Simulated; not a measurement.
**Al₂ (singlet): inputs that go wrong at distance Al1–Al2 = 4.840 Å**

3 inputs are run for Al₂ (singlet) as typed; the log has to tell whether the result can be used and what must change.

Computed with an electronic-structure code, Gaussian basis. Level: the settings change from run to run.

18 further runs of the same task are left out: 1 for a mislabelled method, 13 that didn't finish, 4 set aside as unsound or not needed.

### Step 1. The system

The geometry derives from a PBE0/def2-TZVP stationary point (not a proven minimum). One bond is set to the value named and the two fragments are kept rigid.

2 atoms, charge 0, spin multiplicity 1.

Atoms are counted from 1 here; the program's logs count them from 0.

No contacts short enough for the rule that draws bonds.

### Step 2. Try 1

The input, in.yaml:

```yaml
crystal:
  periodic: [false, false, false]
  atoms:
    - {symbol: Al, position_ang: [0.000000, 0.300000, 5.140000]}
    - {symbol: Al, position_ang: [0.000000, 0.000000, 4.840000]}
basis:
  gaussian: {orbitals: cc-pVDZ}
correlation: {method: fic_nevpt4_sd, electrons: valence, active_space: {window: {electrons: 2, orbitals: 4}}}
accuracy: high
```

The run is started by

```sh
> dft run in.yaml --threads 1 --pin off --events-out ev --progress --plain --max-ram 2393MiB
```

The log of the run:

```text
Functional definition: HF
  name "HF"
  cite "Fock, Z. Phys. 61, 126 (1930) doi:10.1007/BF01340294"
  parent pbe
  exchange = exact_x
  correlation = 0
607 factors; integrals over basis functions are off by at most 3.5e-9 eV
mean field evaluation 1: about -12306.2617 eV, gradient 8.5e1 eV
mean field evaluation 2: about -12306.5118 eV, gradient 8.5e1 eV
mean field evaluation 4: about -12315.8650 eV, gradient 8.4e-1 eV
mean field evaluation 8: about -12315.8733 eV, gradient 4.7e-4 eV
mean field -12315.87327885 eV, -452.5999949992 hartree, gradient 2.3e-8 eV, S^2 0.000000; 0 other end points of the search recorded, 0 dependent functions left out
reference -12315.87327885 eV, -452.5999949992 hartree; 13, 13 occupied and 23, 23 virtual orbitals, 607 factors
state -12316.64233102 eV, -452.6282571448 hartree
state -12316.64233102 eV, -452.6282571448 hartree; corrected -12318.98887365 eV, -452.7144909961 hartree
Total energy: -12318.98887365 eV, -452.7144909961 hartree
```

It took 1.3 s on 1 thread of Arm Neoverse V1, shared host.

What is wrong: The run converged, which proves nothing about the input. One atom lies on top of another. The shortest distance is 0.42 Å, against 4.84 Å in the geometry of step 1. Its energy belongs to another geometry. To mend it, restore its position.

### Step 3. Try 2

The input, in.yaml:

```yaml
crystal:
  periodic: [false, false, false]
  atoms:
    - {symbol: Al, position_ang: [0.000000, 0.000000, 0.000000]}
    - {symbol: Al, position_ang: [0.000000, 0.000000, 4.840000]}
basis:
  gaussian: {orbitals: cc-pVDZ}
correlation: {active_space: {ras: {orbitals: [3, 0, 23], electrons: 3, max_holes: 2, max_particles: 2}, fixed_orbitals: true}}
```

The command is unchanged.

The log of the run:

```text
Functional definition: HF
  name "HF"
  cite "Fock, Z. Phys. 61, 126 (1930) doi:10.1007/BF01340294"
  parent pbe
  exchange = exact_x
  correlation = 0
364 factors; integrals over basis functions are off by at most 1.9e-4 eV
mean field evaluation 1: about -13162.0621 eV, gradient 2.8e0 eV
mean field evaluation 2: about -13162.0613 eV, gradient 2.8e0 eV
mean field evaluation 4: about -13162.1767 eV, gradient 2.6e-1 eV
mean field evaluation 8: about -13162.1777 eV, gradient 1.6e-6 eV
mean field evaluation 16: about -13161.1876 eV, gradient 2.3e-6 eV
mean field evaluation 32: about -13162.1722 eV, gradient 7.7e-1 eV
mean field -13162.17768437 eV, -483.7011082560 hartree, gradient 5.2e-6 eV, S^2 0.000000; 9 other end points of the search recorded, 0 dependent functions left out
reference -13162.17768437 eV, -483.7011082560 hartree; 13, 13 occupied and 23, 23 virtual orbitals, 364 factors
Error: 3 electrons in 26 orbitals form no window around the highest filled level of the reference
```

It took 0.3 s on 1 thread of Arm Neoverse V1, shared host.

What is wrong: The run stopped with an error. The electron count of the restricted space is wrong. To mend it, count the correlated electrons again.

(Continued in part 2 of 2.)
